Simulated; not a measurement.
In plane-wave PAW r²SCAN, Al in the fcc (Cu type) structure (Fm-3m) relaxes to a = 3.992 Å. Al has 12 nearest neighbours from 2.82 Å (cuboctahedral).

Electronic character: metallic (no gap).

Measured, for comparison: a (Å) 4.018 [static lattice; 0 K; as given in Daniel Mejia-Rodriguez, S. B. Trickey, Physical review. B. (2018), arXiv:1807.09216] against 3.992. The calculation is for a static lattice.

The r²SCAN relaxation kept the symmetry of its start.

Potentials: the later of the program's two PAW sets.
